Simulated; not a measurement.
# LiO (doublet): PBE, BLYP, r2SCAN, B97M-V, PBE0, B3LYP, wB97M-V, B2PLYP over vertical spin and charge gaps, def2-QZVPP, part 2 of 3

Gaussian basis; def2-QZVPP, all electrons in the functionals, frozen cores in the correlation of double hybrids and RPA.

## Step 14: B97M-V, charge 0, doublet

Input file in.yaml:

```yaml
crystal:
  periodic: [false, false, false]
  atoms:
    - {symbol: O, position_ang: [0.000000, 0.000000, 0.000000]}
    - {symbol: Li, position_ang: [0.000000, 0.000000, 1.681000]}
basis:
  gaussian: {orbitals: "def2-QZVPP.json"}
magnetization: {spin_polarized: true, initial_magnetization: 1}
hamiltonian: {xc: {name: B97M-V}}
```

Run with:

```
> dft run in.yaml --threads 1 --pin off --events-out ev --progress --plain --max-ram 2393MiB
```

Standard output (excerpt; [...] marks lines left out):

```text
Functional definition: B97M-V
  name "B97M-V"
  cite "Mardirossian & Head-Gordon, J. Chem. Phys. 142, 074111 (2015) doi:10.1063/1.4907719"
  cite "Becke, J. Chem. Phys. 107, 8554 (1997) doi:10.1063/1.475007"
  cite "Vydrov & Van Voorhis, J. Chem. Phys. 133, 244103 (2010) doi:10.1063/1.3521275"
  # Of w^i u^j: cxij and so on, Table III.
[...]
  gx(w, u) = cx00 + cx01*u + cx02*u^2 + (cx10 + cx11*u)*w
[...]
  gos(w, u) = cos00 + cos01*u + cos03*u^3 + cos10*w + cos32*w^3*u^2
[...]
      + integral(e_c_pw_mod_opposite_spin*gos(b97_w_opposite, b97_u_opposite)) + vv10(b, c)
345 factors; their error is unknown
[...]
mean field -2250.89624443 eV, -82.7189112704 hartree, gradient 1.1e-5 eV, S^2 0.756017; 1 other end points of the search recorded, 0 dependent functions left out
reference -2250.89634426 eV, -82.7189149390 hartree; 6, 5 occupied and 86, 87 virtual orbitals, 345 factors
Total energy: -2250.89634426 eV, -82.7189149390 hartree
```

Run time: 6 s. Hardware: 1 thread of Arm Neoverse V2, shared host.

From the report: ⟨S²⟩ of the determinant 0.756 (pure doublet: 0.75).

## Step 15: B97M-V, charge 0, quartet

in.yaml: that of step 14 with these lines changed.

```diff
@@ -7,3 +7,3 @@
   gaussian: {orbitals: "def2-QZVPP.json"}
-magnetization: {spin_polarized: true, initial_magnetization: 1}
+magnetization: {spin_polarized: true, initial_magnetization: 3}
 hamiltonian: {xc: {name: B97M-V}}
```

Same command.

Standard output (excerpt; [...] marks lines left out):

```text
Functional definition: B97M-V
  name "B97M-V"
  cite "Mardirossian & Head-Gordon, J. Chem. Phys. 142, 074111 (2015) doi:10.1063/1.4907719"
  cite "Becke, J. Chem. Phys. 107, 8554 (1997) doi:10.1063/1.475007"
  cite "Vydrov & Van Voorhis, J. Chem. Phys. 133, 244103 (2010) doi:10.1063/1.3521275"
  # Of w^i u^j: cxij and so on, Table III.
[...]
  gx(w, u) = cx00 + cx01*u + cx02*u^2 + (cx10 + cx11*u)*w
[...]
  gos(w, u) = cos00 + cos01*u + cos03*u^3 + cos10*w + cos32*w^3*u^2
[...]
      + integral(e_c_pw_mod_opposite_spin*gos(b97_w_opposite, b97_u_opposite)) + vv10(b, c)
345 factors; their error is unknown
[...]
mean field -2246.86497727 eV, -82.5707649350 hartree, gradient 5.3e-6 eV, S^2 3.755168; 1 other end points of the search recorded, 0 dependent functions left out
reference -2246.86504202 eV, -82.5707673144 hartree; 7, 4 occupied and 85, 88 virtual orbitals, 345 factors
Total energy: -2246.86504202 eV, -82.5707673144 hartree
```

It took 11 s on 1 thread of Arm Neoverse V2, shared host.

From the report: ⟨S²⟩ of the determinant 3.755 (pure quartet: 3.75).

From charge 0, doublet: +389.0 kJ/mol.

## Step 16: B97M-V, charge 1, singlet

in.yaml: that of step 15 with these lines changed.

```diff
@@ -7,3 +7,4 @@
   gaussian: {orbitals: "def2-QZVPP.json"}
-magnetization: {spin_polarized: true, initial_magnetization: 3}
+total_charge: 1
+magnetization: {spin_polarized: true, initial_magnetization: 0}
 hamiltonian: {xc: {name: B97M-V}}
```

The command is unchanged.

Standard output (excerpt; [...] marks lines left out):

```text
Functional definition: B97M-V
  name "B97M-V"
  cite "Mardirossian & Head-Gordon, J. Chem. Phys. 142, 074111 (2015) doi:10.1063/1.4907719"
  cite "Becke, J. Chem. Phys. 107, 8554 (1997) doi:10.1063/1.475007"
  cite "Vydrov & Van Voorhis, J. Chem. Phys. 133, 244103 (2010) doi:10.1063/1.3521275"
  # Of w^i u^j: cxij and so on, Table III.
[...]
  gx(w, u) = cx00 + cx01*u + cx02*u^2 + (cx10 + cx11*u)*w
[...]
  gos(w, u) = cos00 + cos01*u + cos03*u^3 + cos10*w + cos32*w^3*u^2
[...]
      + integral(e_c_pw_mod_opposite_spin*gos(b97_w_opposite, b97_u_opposite)) + vv10(b, c)
345 factors; their error is unknown
[...]
mean field -2241.10392950 eV, -82.3590503345 hartree, gradient 3.7e-6 eV, S^2 1.004243; 9 other end points of the search recorded, 0 dependent functions left out
reference -2241.10396304 eV, -82.3590515669 hartree; 5, 5 occupied and 87, 87 virtual orbitals, 345 factors
Total energy: -2241.10396304 eV, -82.3590515669 hartree
```

Run time: 27 s. Hardware: 1 thread of Arm Neoverse V2, shared host.

From the report: ⟨S²⟩ of the determinant 1.004 (pure singlet: 0.00). The determinant is far from a pure spin state, so its energy mixes those of several spin states (harmless only where they are near-degenerate, as at dissociation).

From charge 0, doublet: +944.8 kJ/mol.

## Step 17: B97M-V, charge 1, triplet

in.yaml: that of step 16 with these lines changed.

```diff
@@ -8,3 +8,3 @@
 total_charge: 1
-magnetization: {spin_polarized: true, initial_magnetization: 0}
+magnetization: {spin_polarized: true, initial_magnetization: 2}
 hamiltonian: {xc: {name: B97M-V}}
```

Same command.

Standard output (excerpt; [...] marks lines left out):

```text
Functional definition: B97M-V
  name "B97M-V"
  cite "Mardirossian & Head-Gordon, J. Chem. Phys. 142, 074111 (2015) doi:10.1063/1.4907719"
  cite "Becke, J. Chem. Phys. 107, 8554 (1997) doi:10.1063/1.475007"
  cite "Vydrov & Van Voorhis, J. Chem. Phys. 133, 244103 (2010) doi:10.1063/1.3521275"
  # Of w^i u^j: cxij and so on, Table III.
[...]
  gx(w, u) = cx00 + cx01*u + cx02*u^2 + (cx10 + cx11*u)*w
[...]
  gos(w, u) = cos00 + cos01*u + cos03*u^3 + cos10*w + cos32*w^3*u^2
[...]
      + integral(e_c_pw_mod_opposite_spin*gos(b97_w_opposite, b97_u_opposite)) + vv10(b, c)
345 factors; their error is unknown
[...]
mean field -2241.94961298 eV, -82.3901286290 hartree, gradient 2.4e-5 eV, S^2 2.005837; 1 other end points of the search recorded, 0 dependent functions left out
reference -2241.94964677 eV, -82.3901298707 hartree; 6, 4 occupied and 86, 88 virtual orbitals, 345 factors
Total energy: -2241.94964677 eV, -82.3901298707 hartree
```

It took 8.5 s on 1 thread of Arm Neoverse V2, shared host.

From the report: ⟨S²⟩ of the determinant 2.006 (pure triplet: 2.00).

From charge 0, doublet: +863.2 kJ/mol.

## Step 18: PBE0, charge 0, doublet

Input file in.yaml:

```yaml
crystal:
  periodic: [false, false, false]
  atoms:
    - {symbol: O, position_ang: [0.000000, 0.000000, 0.000000]}
    - {symbol: Li, position_ang: [0.000000, 0.000000, 1.681000]}
basis:
  gaussian: {orbitals: "def2-QZVPP.json"}
magnetization: {spin_polarized: true, initial_magnetization: 1}
hamiltonian: {xc: {name: PBE0}}
output: {orbitals: {seedname: orbitals}}
```

Launched as before.

Standard output (excerpt; [...] marks lines left out):

```text
Functional definition: PBE0
  name "PBE0"
  cite "Adamo & Barone, J. Chem. Phys. 110, 6158 (1999) doi:10.1063/1.478522"
  cite "Perdew, Burke & Ernzerhof, Phys. Rev. Lett. 77, 3865 (1996) doi:10.1103/PhysRevLett.77.3865"
  parent pbe
[...]
345 factors; their error is unknown
[...]
mean field -2248.15158655 eV, -82.6180469539 hartree, gradient 2.1e-5 eV, S^2 0.753882; 1 other end points of the search recorded, 0 dependent functions left out
reference -2248.15163398 eV, -82.6180486968 hartree; 6, 5 occupied and 86, 87 virtual orbitals, 345 factors
Total energy: -2248.15163398 eV, -82.6180486968 hartree
```

Wall time 2.4 s (1 thread of Arm Neoverse V2, shared host).

From the report: ⟨S²⟩ of the determinant 0.754 (pure doublet: 0.75).

## Step 19: PBE0, charge 0, quartet

in.yaml: that of step 18 with these lines changed.

```diff
@@ -7,3 +7,3 @@
   gaussian: {orbitals: "def2-QZVPP.json"}
-magnetization: {spin_polarized: true, initial_magnetization: 1}
+magnetization: {spin_polarized: true, initial_magnetization: 3}
 hamiltonian: {xc: {name: PBE0}}
```

Same command.

Standard output (excerpt; [...] marks lines left out):

```text
Functional definition: PBE0
  name "PBE0"
  cite "Adamo & Barone, J. Chem. Phys. 110, 6158 (1999) doi:10.1063/1.478522"
  cite "Perdew, Burke & Ernzerhof, Phys. Rev. Lett. 77, 3865 (1996) doi:10.1103/PhysRevLett.77.3865"
  parent pbe
[...]
345 factors; their error is unknown
[...]
mean field -2244.22912657 eV, -82.4738992082 hartree, gradient 2.2e-5 eV, S^2 3.753359; 1 other end points of the search recorded, 0 dependent functions left out
reference -2244.22916145 eV, -82.4739004901 hartree; 7, 4 occupied and 85, 88 virtual orbitals, 345 factors
Total energy: -2244.22916145 eV, -82.4739004901 hartree
```

Wall time 2.7 s (1 thread of Arm Neoverse V2, shared host).

From the report: ⟨S²⟩ of the determinant 3.753 (pure quartet: 3.75).

From charge 0, doublet: +378.5 kJ/mol.

## Step 20: PBE0, charge 1, singlet

in.yaml: that of step 19 with these lines changed.

```diff
@@ -7,3 +7,4 @@
   gaussian: {orbitals: "def2-QZVPP.json"}
-magnetization: {spin_polarized: true, initial_magnetization: 3}
+total_charge: 1
+magnetization: {spin_polarized: true, initial_magnetization: 0}
 hamiltonian: {xc: {name: PBE0}}
```

Same command.

Standard output (excerpt; [...] marks lines left out):

```text
Functional definition: PBE0
  name "PBE0"
  cite "Adamo & Barone, J. Chem. Phys. 110, 6158 (1999) doi:10.1063/1.478522"
  cite "Perdew, Burke & Ernzerhof, Phys. Rev. Lett. 77, 3865 (1996) doi:10.1103/PhysRevLett.77.3865"
  parent pbe
[...]
345 factors; their error is unknown
[...]
mean field -2238.47795148 eV, -82.2625474222 hartree, gradient 5.7e-6 eV, S^2 1.003796; 5 other end points of the search recorded, 0 dependent functions left out
reference -2238.47796825 eV, -82.2625480384 hartree; 5, 5 occupied and 87, 87 virtual orbitals, 345 factors
Total energy: -2238.47796825 eV, -82.2625480384 hartree
```

Run time: 4.3 s. Hardware: 1 thread of Arm Neoverse V2, shared host.

From the report: ⟨S²⟩ of the determinant 1.004 (pure singlet: 0.00). The determinant is far from a pure spin state, so its energy mixes those of several spin states (harmless only where they are near-degenerate, as at dissociation).

From charge 0, doublet: +933.4 kJ/mol.

## Step 21: PBE0, charge 1, triplet

in.yaml: that of step 20 with these lines changed.

```diff
@@ -8,3 +8,3 @@
 total_charge: 1
-magnetization: {spin_polarized: true, initial_magnetization: 0}
+magnetization: {spin_polarized: true, initial_magnetization: 2}
 hamiltonian: {xc: {name: PBE0}}
```

The command is unchanged.

Standard output (excerpt; [...] marks lines left out):

```text
Functional definition: PBE0
  name "PBE0"
  cite "Adamo & Barone, J. Chem. Phys. 110, 6158 (1999) doi:10.1063/1.478522"
  cite "Perdew, Burke & Ernzerhof, Phys. Rev. Lett. 77, 3865 (1996) doi:10.1103/PhysRevLett.77.3865"
  parent pbe
[...]
345 factors; their error is unknown
[...]
mean field -2239.22748090 eV, -82.2900921204 hartree, gradient 1.8e-5 eV, S^2 2.003466; 1 other end points of the search recorded, 0 dependent functions left out
reference -2239.22749823 eV, -82.2900927570 hartree; 6, 4 occupied and 86, 88 virtual orbitals, 345 factors
Total energy: -2239.22749823 eV, -82.2900927570 hartree
```

Run time: 2.4 s. Hardware: 1 thread of Arm Neoverse V2, shared host.

From the report: ⟨S²⟩ of the determinant 2.003 (pure triplet: 2.00).

From charge 0, doublet: +861.0 kJ/mol.

## Step 22: B3LYP, charge 0, doublet

Input file in.yaml:

```yaml
crystal:
  periodic: [false, false, false]
  atoms:
    - {symbol: O, position_ang: [0.000000, 0.000000, 0.000000]}
    - {symbol: Li, position_ang: [0.000000, 0.000000, 1.681000]}
basis:
  gaussian: {orbitals: "def2-QZVPP.json"}
magnetization: {spin_polarized: true, initial_magnetization: 1}
hamiltonian: {xc: {name: B3LYP}}
```

Launched as before.

Standard output (excerpt; [...] marks lines left out):

```text
Functional definition: B3LYP
  name "B3LYP"
  cite "Stephens, Devlin, Chabalowski & Frisch, J. Phys. Chem. 98, 11623 (1994) doi:10.1021/j100096a001"
  cite "Becke, Phys. Rev. A 38, 3098 (1988) doi:10.1103/PhysRevA.38.3098"
  cite "Lee, Yang & Parr, Phys. Rev. B 37, 785 (1988) doi:10.1103/PhysRevB.37.785"
  cite "Vosko, Wilk & Nusair, Can. J. Phys. 58, 1200 (1980) doi:10.1139/p80-159"
[...]
345 factors; their error is unknown
[...]
mean field -2251.19278568 eV, -82.7298089606 hartree, gradient 1.5e-6 eV, S^2 0.753846; 1 other end points of the search recorded, 0 dependent functions left out
reference -2251.19302657 eV, -82.7298178130 hartree; 6, 5 occupied and 86, 87 virtual orbitals, 345 factors
Total energy: -2251.19302657 eV, -82.7298178130 hartree
```

Wall time 2.7 s (1 thread of Arm Neoverse V2, shared host).

From the report: ⟨S²⟩ of the determinant 0.754 (pure doublet: 0.75).

## Step 23: B3LYP, charge 0, quartet

in.yaml: that of step 22 with these lines changed.

```diff
@@ -7,3 +7,3 @@
   gaussian: {orbitals: "def2-QZVPP.json"}
-magnetization: {spin_polarized: true, initial_magnetization: 1}
+magnetization: {spin_polarized: true, initial_magnetization: 3}
 hamiltonian: {xc: {name: B3LYP}}
```

Same command.

Standard output (excerpt; [...] marks lines left out):

```text
Functional definition: B3LYP
  name "B3LYP"
  cite "Stephens, Devlin, Chabalowski & Frisch, J. Phys. Chem. 98, 11623 (1994) doi:10.1021/j100096a001"
  cite "Becke, Phys. Rev. A 38, 3098 (1988) doi:10.1103/PhysRevA.38.3098"
  cite "Lee, Yang & Parr, Phys. Rev. B 37, 785 (1988) doi:10.1103/PhysRevB.37.785"
  cite "Vosko, Wilk & Nusair, Can. J. Phys. 58, 1200 (1980) doi:10.1139/p80-159"
[...]
345 factors; their error is unknown
[...]
mean field -2247.03760669 eV, -82.5771089489 hartree, gradient 1.4e-5 eV, S^2 3.753328; 1 other end points of the search recorded, 0 dependent functions left out
reference -2247.03779993 eV, -82.5771160505 hartree; 7, 4 occupied and 85, 88 virtual orbitals, 345 factors
Total energy: -2247.03779993 eV, -82.5771160505 hartree
```

Wall time 2.6 s (1 thread of Arm Neoverse V2, shared host).

From the report: ⟨S²⟩ of the determinant 3.753 (pure quartet: 3.75).

From charge 0, doublet: +400.9 kJ/mol.

## Step 24: B3LYP, charge 1, singlet

in.yaml: that of step 23 with these lines changed.

```diff
@@ -7,3 +7,4 @@
   gaussian: {orbitals: "def2-QZVPP.json"}
-magnetization: {spin_polarized: true, initial_magnetization: 3}
+total_charge: 1
+magnetization: {spin_polarized: true, initial_magnetization: 0}
 hamiltonian: {xc: {name: B3LYP}}
```

Same command.

Standard output (excerpt; [...] marks lines left out):

```text
Functional definition: B3LYP
  name "B3LYP"
  cite "Stephens, Devlin, Chabalowski & Frisch, J. Phys. Chem. 98, 11623 (1994) doi:10.1021/j100096a001"
  cite "Becke, Phys. Rev. A 38, 3098 (1988) doi:10.1103/PhysRevA.38.3098"
  cite "Lee, Yang & Parr, Phys. Rev. B 37, 785 (1988) doi:10.1103/PhysRevB.37.785"
  cite "Vosko, Wilk & Nusair, Can. J. Phys. 58, 1200 (1980) doi:10.1139/p80-159"
[...]
345 factors; their error is unknown
[...]
mean field -2241.29518827 eV, -82.3660789645 hartree, gradient 2.4e-6 eV, S^2 1.002971; 5 other end points of the search recorded, 0 dependent functions left out
reference -2241.29531973 eV, -82.3660837956 hartree; 5, 5 occupied and 87, 87 virtual orbitals, 345 factors
Total energy: -2241.29531973 eV, -82.3660837956 hartree
```

Run time: 5.5 s. Hardware: 1 thread of Arm Neoverse V2, shared host.

From the report: ⟨S²⟩ of the determinant 1.003 (pure singlet: 0.00). The determinant is far from a pure spin state, so its energy mixes those of several spin states (harmless only where they are near-degenerate, as at dissociation).

From charge 0, doublet: +955.0 kJ/mol.

## Step 25: B3LYP, charge 1, triplet

in.yaml: that of step 24 with these lines changed.

```diff
@@ -8,3 +8,3 @@
 total_charge: 1
-magnetization: {spin_polarized: true, initial_magnetization: 0}
+magnetization: {spin_polarized: true, initial_magnetization: 2}
 hamiltonian: {xc: {name: B3LYP}}
```

Launched as before.

Standard output (excerpt; [...] marks lines left out):

```text
Functional definition: B3LYP
  name "B3LYP"
  cite "Stephens, Devlin, Chabalowski & Frisch, J. Phys. Chem. 98, 11623 (1994) doi:10.1021/j100096a001"
  cite "Becke, Phys. Rev. A 38, 3098 (1988) doi:10.1103/PhysRevA.38.3098"
  cite "Lee, Yang & Parr, Phys. Rev. B 37, 785 (1988) doi:10.1103/PhysRevB.37.785"
  cite "Vosko, Wilk & Nusair, Can. J. Phys. 58, 1200 (1980) doi:10.1139/p80-159"
[...]
345 factors; their error is unknown
[...]
mean field -2241.99584902 eV, -82.3918277722 hartree, gradient 8.3e-6 eV, S^2 2.003289; 1 other end points of the search recorded, 0 dependent functions left out
reference -2241.99598228 eV, -82.3918326694 hartree; 6, 4 occupied and 86, 88 virtual orbitals, 345 factors
Total energy: -2241.99598228 eV, -82.3918326694 hartree
```

It took 3 s on 1 thread of Arm Neoverse V2, shared host.

From the report: ⟨S²⟩ of the determinant 2.003 (pure triplet: 2.00).

From charge 0, doublet: +887.4 kJ/mol.

(Part 2 of 3 ends here.)
